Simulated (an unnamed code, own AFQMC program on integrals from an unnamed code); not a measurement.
**PN (singlet): AFQMC on the coupled-cluster ladder at distance N1–P2 = 4.061 Å, 6-31G**

How near does AFQMC come to the top of the ladder for PN (singlet)?

Method: 6-31G, frozen cores; program: unnamed code, Gaussian basis, and an in-house AFQMC program on its integrals; all values are calculated.

The runs, in order: Full CI; PBE (unrestricted); r2SCAN (unrestricted); PBE0 (unrestricted); B3LYP (unrestricted); wB97M-V (unrestricted); B2PLYP (unrestricted); CCSD(T) on RHF; Full CI; CCSDT(Q) on RHF; CCSDTQ on RHF; UHF; CCSD(T) on UHF; Full CI; Full CI (triplet); CCSDT(Q) on UHF; CCSDTQ on UHF; Phaseless AFQMC, CISD trial on UHF.

10 further runs of the same task are left out: 1 for a known fault of the program, 9 that didn't finish.

**1. What is computed**

The geometry derives from a PBE0/def2-TZVP stationary point (not a proven minimum). One bond is set to the value named and the two fragments are kept rigid.

2 atoms, charge 0, spin multiplicity 1.

Atoms are counted from 1 here; the program's logs count them from 0.

No contacts short enough for the rule that draws bonds.

Geometry (Å):

| atom | x (Å) | y (Å) | z (Å) |
| --- | --- | --- | --- |
| N1 | 0.0000 | 0.0000 | 0.0000 |
| P2 | 0.0000 | 0.0000 | 4.0610 |

**2. Full CI**

Contents of in.yaml:

```yaml
crystal:
  periodic: [false, false, false]
  atoms:
    - {symbol: N, position_ang: [0.000000, 0.000000, 0.000000]}
    - {symbol: P, position_ang: [0.000000, 0.000000, 4.061000]}
basis:
  gaussian: {orbitals: 6-31G}
correlation: {method: fci, electrons: outside_noble_gas}
```

On the command line:

```sh
$ dft run in.yaml --threads 1 --pin off --events-out ev --progress --plain --max-ram 16896MiB --backend cuda --devices 0, --max-vram 18GiB
```

What it wrote, cut to the lines that bear on the results:

```text
Functional definition: HF
  name "HF"
  cite "Fock, Z. Phys. 61, 126 (1930) doi:10.1007/BF01340294"
  parent pbe
[...]
432 factors; integrals over basis functions are off by at most 3.7e-8 eV
[...]
mean field -10739.44179361 eV, -394.6672064599 hartree, gradient 3.5e-6 eV, S^2 0.000000; 23 other end points of the search recorded, 0 dependent functions left out; unrestricted orbitals would lower it
[...]
determinant -10739.44179361 eV, -394.6672064599 hartree, with singles and doubles -10745.39705698 eV, -394.8860583524 hartree
determinant -10739.42390242 eV, -394.6665489709 hartree, with singles and doubles -10745.37786127 eV, -394.8853529229 hartree
[...]
determinant -10739.44179361 eV, -394.6672064599 hartree, with singles and doubles -10746.59856094 eV, -394.9302128083 hartree
determinant -10739.42390242 eV, -394.6665489709 hartree, with singles and doubles -10746.59837673 eV, -394.9302060388 hartree
determinant -10738.65525794 eV, -394.6383018072 hartree, with singles and doubles -10746.57985603 eV, -394.9295254155 hartree
unrestricted determinant -10747.24085951 eV, -394.9538168456 hartree, S^2 2.9971
6 core orbitals not correlated: weight in the atoms' cores, before any rotation towards them, 1.000 or more for the frozen orbitals, at most 0.000 for the correlated occupied ones
reference -10739.44179361 eV, -394.6672064599 hartree; 5, 5 occupied and 11, 11 virtual orbitals, 432 factors
state -10751.88086757 eV, -395.1243339966 hartree
Total energy: -10751.88086757 eV, -395.1243339966 hartree
```

Wall time 22 s (1 × NVIDIA H100 80GB HBM3 with 1 thread of AMD EPYC 7R13 (Zen 3), shared host); peak host memory 1.5 GiB.

From the report: 4,777,056 determinants, symmetry A1.

**3. PBE (unrestricted)**

in.yaml: that of step 2 with these lines changed.

```diff
@@ -7,2 +7,4 @@
   gaussian: {orbitals: 6-31G}
-correlation: {method: fci, electrons: outside_noble_gas}
+magnetization: {spin_polarized: true, initial_magnetization: 0}
+hamiltonian: {xc: {name: PBE}}
+output: {orbitals: {seedname: orbitals}}
```

On the command line:

```sh
$ dft run in.yaml --threads 1 --pin off --events-out ev --progress --plain --max-ram 5632MiB --backend cpu
```

What it wrote, cut to the lines that bear on the results:

```text
Functional definition: PBE
  name "PBE"
  cite "Perdew, Burke & Ernzerhof, Phys. Rev. Lett. 77, 3865 (1996) doi:10.1103/PhysRevLett.77.3865"
  parent pbe
[...]
272 factors; integrals over basis functions are off by at most 3.3e-4 eV
[...]
mean field -10764.53945768 eV, -395.5895286027 hartree, gradient 5.9e-6 eV, S^2 2.981097; 4 other end points of the search recorded, 0 dependent functions left out
reference -10764.53948413 eV, -395.5895295749 hartree; 11, 11 occupied and 11, 11 virtual orbitals, 272 factors
Total energy: -10764.53948413 eV, -395.5895295749 hartree
```

Run time: 1.2 s. Hardware: 1 thread of AMD EPYC 7R13 (Zen 3), shared host; peak memory 1.5 GiB.

From the report: ⟨S²⟩ of the determinant 2.981 (pure singlet: 0.00). The determinant is far from a pure spin state, so its energy mixes those of several spin states (harmless only where they are near-degenerate, as at dissociation).

**4. r2SCAN (unrestricted)**

in.yaml: that of step 3 with these lines changed.

```diff
@@ -8,3 +8,2 @@
 magnetization: {spin_polarized: true, initial_magnetization: 0}
-hamiltonian: {xc: {name: PBE}}
-output: {orbitals: {seedname: orbitals}}
+hamiltonian: {xc: {name: r2SCAN}}
```

Same command.

What it wrote, cut to the lines that bear on the results:

```text
Functional definition: r2SCAN
  name "r2SCAN"
  cite "Furness, Kaplan, Ning, Perdew & Sun, J. Phys. Chem. Lett. 11, 8208 (2020) doi:10.1021/acs.jpclett.0c02405"
  cite "Furness, Kaplan, Ning, Perdew & Sun, J. Phys. Chem. Lett. 11, 9248 (2020) doi:10.1021/acs.jpclett.0c03077"
  parent r2scan
[...]
272 factors; integrals over basis functions are off by at most 3.3e-4 eV
[...]
mean field -10769.62430064 eV, -395.7763931350 hartree, gradient 2.3e-5 eV, S^2 2.992813; 4 other end points of the search recorded, 0 dependent functions left out
reference -10769.62430852 eV, -395.7763934245 hartree; 11, 11 occupied and 11, 11 virtual orbitals, 272 factors
Total energy: -10769.62430852 eV, -395.7763934245 hartree
```

Run time: 4.2 s. Hardware: 1 thread of AMD EPYC 7R13 (Zen 3), shared host; peak memory 1.5 GiB.

From the report: ⟨S²⟩ of the determinant 2.993 (pure singlet: 0.00). The determinant is far from a pure spin state, so its energy mixes those of several spin states (harmless only where they are near-degenerate, as at dissociation).

**5. PBE0 (unrestricted)**

in.yaml: that of step 4 with these lines changed.

```diff
@@ -8,2 +8,3 @@
 magnetization: {spin_polarized: true, initial_magnetization: 0}
-hamiltonian: {xc: {name: r2SCAN}}
+hamiltonian: {xc: {name: PBE0}}
+output: {orbitals: {seedname: orbitals}}
```

Launched as before.

What it wrote, cut to the lines that bear on the results:

```text
Functional definition: PBE0
  name "PBE0"
  cite "Adamo & Barone, J. Chem. Phys. 110, 6158 (1999) doi:10.1063/1.478522"
  cite "Perdew, Burke & Ernzerhof, Phys. Rev. Lett. 77, 3865 (1996) doi:10.1103/PhysRevLett.77.3865"
  parent pbe
[...]
272 factors; integrals over basis functions are off by at most 3.3e-4 eV
[...]
mean field -10765.82374092 eV, -395.6367251413 hartree, gradient 2.2e-5 eV, S^2 2.993492; 1 other end points of the search recorded, 0 dependent functions left out
reference -10765.82376070 eV, -395.6367258683 hartree; 11, 11 occupied and 11, 11 virtual orbitals, 272 factors
Total energy: -10765.82376070 eV, -395.6367258683 hartree
```

Run time: 0.58 s. Hardware: 1 thread of AMD EPYC 7R13 (Zen 3), shared host; peak memory 1.5 GiB.

From the report: ⟨S²⟩ of the determinant 2.993 (pure singlet: 0.00). The determinant is far from a pure spin state, so its energy mixes those of several spin states (harmless only where they are near-degenerate, as at dissociation).

**6. B3LYP (unrestricted)**

in.yaml: that of step 5 with these lines changed.

```diff
@@ -8,3 +8,2 @@
 magnetization: {spin_polarized: true, initial_magnetization: 0}
-hamiltonian: {xc: {name: PBE0}}
-output: {orbitals: {seedname: orbitals}}
+hamiltonian: {xc: {name: B3LYP}}
```

The command is unchanged.

What it wrote, cut to the lines that bear on the results:

```text
Functional definition: B3LYP
  name "B3LYP"
  cite "Stephens, Devlin, Chabalowski & Frisch, J. Phys. Chem. 98, 11623 (1994) doi:10.1021/j100096a001"
  cite "Becke, Phys. Rev. A 38, 3098 (1988) doi:10.1103/PhysRevA.38.3098"
  cite "Lee, Yang & Parr, Phys. Rev. B 37, 785 (1988) doi:10.1103/PhysRevB.37.785"
  cite "Vosko, Wilk & Nusair, Can. J. Phys. 58, 1200 (1980) doi:10.1139/p80-159"
[...]
272 factors; integrals over basis functions are off by at most 3.3e-4 eV
[...]
mean field -10771.33002438 eV, -395.8390773264 hartree, gradient 1.3e-5 eV, S^2 2.990205; 1 other end points of the search recorded, 0 dependent functions left out
reference -10771.33021020 eV, -395.8390841550 hartree; 11, 11 occupied and 11, 11 virtual orbitals, 272 factors
Total energy: -10771.33021020 eV, -395.8390841550 hartree
```

It took 0.63 s on 1 thread of AMD EPYC 7R13 (Zen 3), shared host; peak memory 1.5 GiB.

From the report: ⟨S²⟩ of the determinant 2.990 (pure singlet: 0.00). The determinant is far from a pure spin state, so its energy mixes those of several spin states (harmless only where they are near-degenerate, as at dissociation).

**7. wB97M-V (unrestricted)**

in.yaml: that of step 6 with these lines changed.

```diff
@@ -8,2 +8,3 @@
 magnetization: {spin_polarized: true, initial_magnetization: 0}
-hamiltonian: {xc: {name: B3LYP}}
+hamiltonian: {xc: {name: wB97M-V}}
+output: {orbitals: {seedname: orbitals}}
```

Launched as before.

What it wrote, cut to the lines that bear on the results:

```text
Functional definition: wB97M-V
  name "wB97M-V"
  cite "Mardirossian & Head-Gordon, J. Chem. Phys. 144, 214110 (2016) doi:10.1063/1.4952647"
  cite "Becke, J. Chem. Phys. 107, 8554 (1997) doi:10.1063/1.475007"
  cite "Vydrov & Van Voorhis, J. Chem. Phys. 133, 244103 (2010) doi:10.1063/1.3521275"
  # Of w^i u^j: cxij and so on, Table III.
[...]
  gx(w, u) = 1 - cx + cx01*u + cx10*w
[...]
272 factors; integrals over basis functions are off by at most 3.3e-4 eV
93 factors; integrals over basis functions are off by at most 5.8e-6 eV
[...]
mean field -10770.00612433 eV, -395.7904248969 hartree, gradient 4.3e-6 eV, S^2 2.995357; 2 other end points of the search recorded, 0 dependent functions left out
reference -10770.00614986 eV, -395.7904258351 hartree; 11, 11 occupied and 11, 11 virtual orbitals, 272 factors
Total energy: -10770.00614986 eV, -395.7904258351 hartree
```

Wall time 8.5 s (1 thread of AMD EPYC 7R13 (Zen 3), shared host); peak memory 1.5 GiB.

From the report: ⟨S²⟩ of the determinant 2.995 (pure singlet: 0.00). The determinant is far from a pure spin state, so its energy mixes those of several spin states (harmless only where they are near-degenerate, as at dissociation).

**8. B2PLYP (unrestricted)**

in.yaml: that of step 7 with these lines changed.

```diff
@@ -8,3 +8,3 @@
 magnetization: {spin_polarized: true, initial_magnetization: 0}
-hamiltonian: {xc: {name: wB97M-V}}
-output: {orbitals: {seedname: orbitals}}
+hamiltonian: {xc: {name: B2PLYP}}
+correlation: {electrons: outside_noble_gas}
```

The command is unchanged.

What it wrote, cut to the lines that bear on the results:

```text
Functional definition: B2PLYP
  name "B2PLYP"
  cite "Grimme, J. Chem. Phys. 124, 034108 (2006) doi:10.1063/1.2148954"
  cite "Becke, Phys. Rev. A 38, 3098 (1988) doi:10.1103/PhysRevA.38.3098"
  cite "Lee, Yang & Parr, Phys. Rev. B 37, 785 (1988) doi:10.1103/PhysRevB.37.785"
[...]
272 factors; integrals over basis functions are off by at most 3.3e-4 eV
[...]
mean field -10765.19116952 eV, -395.6134785712 hartree, gradient 8.1e-7 eV, S^2 2.998012; 2 other end points of the search recorded, 0 dependent functions left out
6 core orbitals not correlated: weight in the atoms' cores, before any rotation towards them, 1.000 or more for the frozen orbitals, at most 0.000 for the correlated occupied ones
reference -10765.19128823 eV, -395.6134829337 hartree; 5, 5 occupied and 11, 11 virtual orbitals, 272 factors
second order -1.25801368 eV of doubles, -0.00000000 eV of singles
Total energy: -10765.53095192 eV, -395.6259653442 hartree
```

It took 2.8 s on 1 thread of AMD EPYC 7R13 (Zen 3), shared host; peak memory 1.5 GiB.

From the report: ⟨S²⟩ of the determinant 2.998 (pure singlet: 0.00). The determinant is far from a pure spin state, so its energy mixes those of several spin states (harmless only where they are near-degenerate, as at dissociation).

**9. CCSD(T) on RHF**

Contents of in.yaml:

```yaml
crystal:
  periodic: [false, false, false]
  atoms:
    - {symbol: N, position_ang: [0.000000, 0.000000, 0.000000]}
    - {symbol: P, position_ang: [0.000000, 0.000000, 4.061000]}
basis:
  gaussian: {orbitals: 6-31G}
magnetization: {spin_polarized: false}
correlation: {method: ccsd_t, electrons: outside_noble_gas, hamiltonian_folder: ham}
```

On the command line:

```sh
$ dft run in.yaml --threads 1 --pin off --events-out ev --progress --plain --max-ram 16896MiB --backend cuda --devices 0, --max-vram 18GiB
```

What it wrote, cut to the lines that bear on the results:

```text
Functional definition: HF
  name "HF"
  cite "Fock, Z. Phys. 61, 126 (1930) doi:10.1007/BF01340294"
  parent pbe
[...]
272 factors; integrals over basis functions are off by at most 3.3e-4 eV
[...]
mean field -10739.44180571 eV, -394.6672069048 hartree, gradient 9.0e-9 eV, S^2 0.000000; 33 other end points of the search recorded, 0 dependent functions left out; unrestricted orbitals would lower it
[...]
determinant -10739.44180571 eV, -394.6672069048 hartree, with singles and doubles -10745.39706550 eV, -394.8860586653 hartree
[...]
second order -5.52301509 eV of doubles, -0.00000000 eV of singles
cycle   1  -4.15894051 eV  change    -1.3e0 eV  update   1.4e-1
[...]
cycle  45  -7.15674090 eV  change    5.7e-7 eV  update   1.8e-6
perturbative correction -0.73182619 eV, -0.0268941164 hartree
WARN: these amplitudes may be one of several solutions (largest doubles amplitude 0.83, level shift 10.17 eV)
WARN: in the space of 8 natural orbitals, full CI finds another state of this spin 4.751 eV below this run's state, or below the method's energy where it doesn't find this run's state
WARN: the method's energy lies above the unrestricted determinant's, so it is not that of the lowest state
Total energy: -10747.33037280 eV, -394.9571063983 hartree
```

Wall time 43 s (1 × NVIDIA H100 80GB HBM3 with 1 thread of AMD EPYC 7R13 (Zen 3), shared host); peak host memory 1.5 GiB.

From the report: correlation -7.8886 eV; T1 0.048; largest double amplitude 0.83. The report flags that the cluster equations may have other roots.

This run also writes the integrals to the folder ham.

**10. Full CI**

Contents of in.yaml:

```yaml
hamiltonian:
  integrals:
    folder: ../ham
correlation: {method: fci}
```

Same command.

What it wrote:

```text
Functional definition: HF
  name "HF"
  cite "Fock, Z. Phys. 61, 126 (1930) doi:10.1007/BF01340294"
  parent pbe
  exchange = exact_x
  correlation = 0
reference -10739.44180571 eV, -394.6672069048 hartree; 5, 5 occupied and 11, 11 virtual orbitals, 272 factors
state -10751.88088643 eV, -395.1243346895 hartree
Total energy: -10751.88088643 eV, -395.1243346895 hartree
```

Run time: 9.5 s. Hardware: 1 × NVIDIA H100 80GB HBM3 with 1 thread of AMD EPYC 7R13 (Zen 3), shared host; peak host memory 1.5 GiB.

From the report: 4,777,056 determinants.

[end of part 1 of 3]
